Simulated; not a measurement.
# CHOSi+ (quintet): correlated methods under varied settings, part 2 of 2

Gaussian basis; the settings change from run to run. The steps go on from the part before.

### 7 CCSD on UHF/cc-pVDZ

Input file in.yaml:

```yaml
crystal:
  periodic: [false, false, false]
  atoms:
    - {symbol: O, position_ang: [0.000000, -0.313583, 1.598105]}
    - {symbol: C, position_ang: [0.000000, 0.436706, 0.668068]}
    - {symbol: Si, position_ang: [0.000000, -0.063363, -1.223700]}
    - {symbol: H, position_ang: [0.000000, 1.539364, 0.769440]}
basis:
  gaussian: {orbitals: cc-pVDZ}
total_charge: 1
magnetization: {spin_polarized: true, initial_magnetization: 4}
correlation: {method: ccsd, electrons: valence, diis_vectors: 4}
output: {forces: true}
```

The run is started by

```sh
$ dft run in.yaml --threads 1 --pin off --events-out ev --progress --plain --max-ram 2393MiB
```

Output, cut to the lines that bear on the results:

```text
Functional definition: HF
  name "HF"
  cite "Fock, Z. Phys. 61, 126 (1930) doi:10.1007/BF01340294"
  parent pbe
[...]
488 factors; integrals over basis functions are off by at most 1.3e-3 eV
[...]
mean field -10933.29096753 eV, -401.7910322060 hartree, gradient 1.2e-6 eV, S^2 6.040770; 4 other end points of the search recorded, 0 dependent functions left out
determinant -10933.29096753 eV, -401.7910322060 hartree, with singles and doubles -10942.29725488 eV, -402.1220071615 hartree
determinant -10931.06790189 eV, -401.7093360504 hartree, with singles and doubles -10939.68377496 eV, -402.0259635459 hartree
determinant -10930.89907925 eV, -401.7031319329 hartree, with singles and doubles -10939.63150617 eV, -402.0240427031 hartree
determinant -10930.12565886 eV, -401.6747092579 hartree, with singles and doubles -10938.61035144 eV, -401.9865159592 hartree
7 core orbitals not correlated: weight in the atoms' cores, before any rotation towards them, 1.000 or more for the frozen orbitals, at most 0.000 for the correlated occupied ones
reference -10933.29096753 eV, -401.7910322060 hartree; 9, 5 occupied and 35, 39 virtual orbitals, 488 factors
second order -8.04341688 eV of doubles, -0.00000000 eV of singles
cycle   1  -9.00659547 eV  change   -3.1e-4 eV  update   1.8e-3
[...]
cycle  12  -9.00867278 eV  change   -1.3e-6 eV  update   6.8e-7
[...]
Total energy: -10942.29964031 eV, -402.1220948243 hartree
Atom 0 at     0.000000    -0.313583     1.598105 Å, force    -0.000000    -1.111141     1.749033 eV/Å
Atom 1 at     0.000000     0.436706     0.668068 Å, force     0.000000     0.510968    -3.383744 eV/Å
Atom 2 at     0.000000    -0.063363    -1.223700 Å, force    -0.000000     0.026252     0.945347 eV/Å
Atom 3 at     0.000000     1.539364     0.769440 Å, force    -0.000000     0.573921     0.689364 eV/Å
Dipole moment:     0.000000     0.316342    -0.280542 e Å
```

Run time: 7.5 s. Hardware: 1 thread of Arm Neoverse V1, shared host.

From the report: ⟨S²⟩ of the determinant 6.041 (pure quintet: 6.00); correlation -9.0087 eV; T1 0.039; largest double amplitude 0.08.

### 8 BCCD/STO-3G

Changes to in.yaml since step 7:

```diff
@@ -8,6 +8,8 @@
 basis:
-  gaussian: {orbitals: cc-pVDZ}
+  gaussian: {orbitals: STO-3G}
 total_charge: 1
-magnetization: {spin_polarized: true, initial_magnetization: 4}
-correlation: {method: ccsd, electrons: valence, diis_vectors: 4}
+magnetization: {spin_polarized: false, initial_magnetization: 4}
+hamiltonian: {xc: {name: B3LYP}}
+correlation: {method: bccd, electrons: outside_noble_gas, diis_vectors: 2}
+accuracy: high
 output: {forces: true}
```

The command is unchanged.

Output, cut to the lines that bear on the results:

```text
Functional definition: B3LYP
  name "B3LYP"
  cite "Stephens, Devlin, Chabalowski & Frisch, J. Phys. Chem. 98, 11623 (1994) doi:10.1021/j100096a001"
  cite "Becke, Phys. Rev. A 38, 3098 (1988) doi:10.1103/PhysRevA.38.3098"
  cite "Lee, Yang & Parr, Phys. Rev. B 37, 785 (1988) doi:10.1103/PhysRevB.37.785"
  cite "Vosko, Wilk & Nusair, Can. J. Phys. 58, 1200 (1980) doi:10.1139/p80-159"
[...]
350 factors; integrals over basis functions are off by at most 3.0e-8 eV
[...]
mean field -10830.93779619 eV, -398.0296225366 hartree, gradient 4.5e-8 eV, S^2 6.000000; 2 other end points of the search recorded, 0 dependent functions left out
[...]
7 core orbitals not correlated: weight in the atoms' cores, before any rotation towards them, 1.000 or more for the frozen orbitals, at most 0.000 for the correlated occupied ones
reference -10802.99969651 eV, -397.0029163104 hartree; 9, 5 occupied and 4, 8 virtual orbitals, 350 factors
second order -3.42620838 eV of doubles, -0.29188680 eV of singles
cycle   1  -3.94895365 eV  change   -5.2e-1 eV  update   9.5e-2
[...]
cycle  48  -4.34234662 eV  change  -4.4e-11 eV  update  8.0e-10
WARN: these amplitudes may be one of several solutions (largest doubles amplitude 0.13, level shift 2.07 eV)
[...]
Total energy: -10807.34204313 eV, -397.1624946054 hartree
Atom 0 at     0.000000    -0.313583     1.598105 Å, force     0.000000    -5.556855     7.364428 eV/Å
Atom 1 at     0.000000     0.436706     0.668068 Å, force    -0.000000     4.023139    -9.891778 eV/Å
Atom 2 at     0.000000    -0.063363    -1.223700 Å, force    -0.000000     0.243368     1.721457 eV/Å
Atom 3 at     0.000000     1.539364     0.769440 Å, force    -0.000000     1.290348     0.805894 eV/Å
Dipole moment:    -0.000000     0.214026    -0.257296 e Å
```

Run time: 6 s. Hardware: 1 thread of Arm Neoverse V1, shared host.

From the report: correlation -4.3423 eV; largest double amplitude 0.13. The report flags that the cluster equations may have other roots.

### 9 BCCD(T)/def2-SVP

Input file in.yaml:

```yaml
crystal:
  periodic: [false, false, false]
  atoms:
    - {symbol: O, position_ang: [0.000000, -0.313583, 1.598105]}
    - {symbol: C, position_ang: [0.000000, 0.436706, 0.668068]}
    - {symbol: Si, position_ang: [0.000000, -0.063363, -1.223700]}
    - {symbol: H, position_ang: [0.000000, 1.539364, 0.769440]}
basis:
  gaussian: {orbitals: def2-SVP}
total_charge: 1
magnetization: {spin_polarized: true, initial_magnetization: 4}
hamiltonian: {xc: {name: B3LYP}}
correlation: {method: bccd_t, electrons: outside_noble_gas}
output: {forces: true}
```

The command is unchanged.

Output, cut to the lines that bear on the results:

```text
Functional definition: B3LYP
  name "B3LYP"
  cite "Stephens, Devlin, Chabalowski & Frisch, J. Phys. Chem. 98, 11623 (1994) doi:10.1021/j100096a001"
  cite "Becke, Phys. Rev. A 38, 3098 (1988) doi:10.1103/PhysRevA.38.3098"
  cite "Lee, Yang & Parr, Phys. Rev. B 37, 785 (1988) doi:10.1103/PhysRevB.37.785"
  cite "Vosko, Wilk & Nusair, Can. J. Phys. 58, 1200 (1980) doi:10.1139/p80-159"
[...]
492 factors; integrals over basis functions are off by at most 1.0e-3 eV
[...]
mean field -10957.97178436 eV, -402.6980354952 hartree, gradient 2.4e-6 eV, S^2 6.007066; 0 other end points of the search recorded, 0 dependent functions left out
7 core orbitals not correlated: weight in the atoms' cores, before any rotation towards them, 1.000 or more for the frozen orbitals, at most 0.000 for the correlated occupied ones
reference -10927.06428043 eV, -401.5622056755 hartree; 9, 5 occupied and 35, 39 virtual orbitals, 492 factors
second order -9.24000111 eV of doubles, -0.44442477 eV of singles
cycle   1  -9.34903265 eV  change    3.3e-1 eV  update   9.9e-2
[...]
cycle  17  -9.75501312 eV  change   -5.3e-8 eV  update   7.2e-7
perturbative correction -0.37875423 eV, -0.0139189612 hartree
[...]
Total energy: -10937.19804778 eV, -401.9346147567 hartree
Atom 0 at     0.000000    -0.313583     1.598105 Å, force     0.000000    -0.992856     1.624887 eV/Å
Atom 1 at     0.000000     0.436706     0.668068 Å, force    -0.000000     0.330979    -3.297602 eV/Å
Atom 2 at     0.000000    -0.063363    -1.223700 Å, force    -0.000000     0.068977     1.010202 eV/Å
Atom 3 at     0.000000     1.539364     0.769440 Å, force    -0.000000     0.592900     0.662514 eV/Å
Dipole moment:     0.000000     0.320464    -0.297007 e Å
```

Run time: 11 s. Hardware: 1 thread of Arm Neoverse V1, shared host.

From the report: ⟨S²⟩ of the determinant 6.007 (pure quintet: 6.00); correlation -10.1338 eV; largest double amplitude 0.07.

### 10 CASCI(4,7)/STO-3G

Input file in.yaml:

```yaml
crystal:
  periodic: [false, false, false]
  atoms:
    - {symbol: O, position_ang: [0.000000, -0.313583, 1.598105]}
    - {symbol: C, position_ang: [0.000000, 0.436706, 0.668068]}
    - {symbol: Si, position_ang: [0.000000, -0.063363, -1.223700]}
    - {symbol: H, position_ang: [0.000000, 1.539364, 0.769440]}
basis:
  gaussian: {orbitals: STO-3G}
total_charge: 1
magnetization: {spin_polarized: false, initial_magnetization: 4}
correlation: {active_space: {window: {electrons: 4, orbitals: 7}, fixed_orbitals: true, states: [{multiplicity: 5, weights: [0.5, 1]}]}}
accuracy: high
```

Launched as before.

Output, cut to the lines that bear on the results:

```text
Functional definition: HF
  name "HF"
  cite "Fock, Z. Phys. 61, 126 (1930) doi:10.1007/BF01340294"
  parent pbe
[...]
350 factors; integrals over basis functions are off by at most 3.0e-8 eV
[...]
mean field -10803.68398421 eV, -397.0280634196 hartree, gradient 1.2e-8 eV, S^2 6.000000; 11 other end points of the search recorded, 0 dependent functions left out
reference -10803.68398421 eV, -397.0280634196 hartree; 16, 12 occupied and 4, 8 virtual orbitals, 350 factors
state -10803.77666198 eV, -397.0314692648 hartree
state -10799.96608690 eV, -396.8914332137 hartree
Total energy: -10801.23627859 eV, -396.9381118974 hartree
```

It took 0.45 s on 1 thread of Arm Neoverse V1, shared host.

From the report: 20 determinants; active occupations (of the averaged states) 1.00, 1.00, 0.99, 0.67, 0.33, 0.01, 0.00.

### 11 All runs side by side

Where basis and cores are those of an earlier UCCSDT(Q)/cc-pVDZ run (-10942.7032 eV), and the state is the same kind, the miss against it is given. † marks a result that the program doubts.

```csv
level,correlated,functions,energy (eV),from UCCSDT(Q) (meV),time
"CASSCF(4,8)/STO-3G",,20,-10803.7908,,0.75 s
MP2 on UHF/def2-SVP (relativity set),outside noble gas,51,-10952.5254,,0.69 s
"MRCISD+Q(8,6)/6-31G (mean of several states) †",outside noble gas,33,-10934.2347,,4.8 s
"MRCISD+Q(8,6)/6-31G (mean of several states)",outside noble gas,33,-10934.8453,,2.6 s
CCSD(T)/cc-pVDZ (on r2SCAN orbitals),valence,51,-10942.5743,128.9,13 s
CCSD on UHF/cc-pVDZ,valence,51,-10942.2996,403.6,7.5 s
BCCD/STO-3G (on B3LYP orbitals) †,outside noble gas,20,-10807.3420,,6 s
BCCD(T)/def2-SVP (on B3LYP orbitals),outside noble gas,51,-10937.1980,,11 s
"CASCI(4,7)/STO-3G (mean of several states)",,20,-10801.2363,,0.45 s
```

### 12 Summary of results

The summary covers parts 1 to 2.

| quantity | value |
| --- | --- |
| runs | 9 |
| quickest | CASCI(4,7)/STO-3G (mean of several states), 0.45 s |
| slowest | CCSD(T)/cc-pVDZ (on r2SCAN orbitals), 13 s |

Total energies in different bases, with other cores or another treatment of relativity can't be set against each other. CCSD(T)/cc-pVDZ (on r2SCAN orbitals) took 29 times as long as CASCI(4,7)/STO-3G (mean of several states); the jobs differ in more than the method. Among the correlated runs with a miss given, it spans +129 to +404 meV. Cores frozen from Kohn-Sham orbitals shift the total energy.
